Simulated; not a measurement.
With HSE06 (plane waves, PAW), CdF$_{2}$ in the fluorite structure (Fm-3m) relaxes to a = 5.418 Å. Cd has 8 nearest neighbours from 2.35 Å (cubic); F has 4 nearest neighbours from 2.35 Å (tetrahedral).

The Kohn–Sham gap is 5.14 eV (indirect). The valence maximum lies at W and the conduction minimum at Γ. Gap from HSE06 with spin–orbit coupling: 5.14 eV (at the special points and the edges found without it).

The bulk modulus is 103 GPa. Bader charges are Cd +1.56, F -0.78 e.

Measured, for comparison: gap (eV) 7.80 [indirect W–Γ; temperature not stated; as given in Giancarlo Cappellini, Jürgen Furthmüller, Emiliano Cadelano et al., Physical Review B (2013), arXiv:1302.2571] against 5.14 (5.14 with spin–orbit coupling). The calculation is for a static lattice.

The cell was relaxed with HSE06 under the symmetry of its start. The hybrid was solved on a coarse mesh, the path and, where they were found, the r²SCAN edge points; its band edges are the extreme levels among these. Scalar-relativistic: spin–orbit coupling is off unless named, which matters more the heavier the elements.

Potentials: the later of the program's two PAW sets.
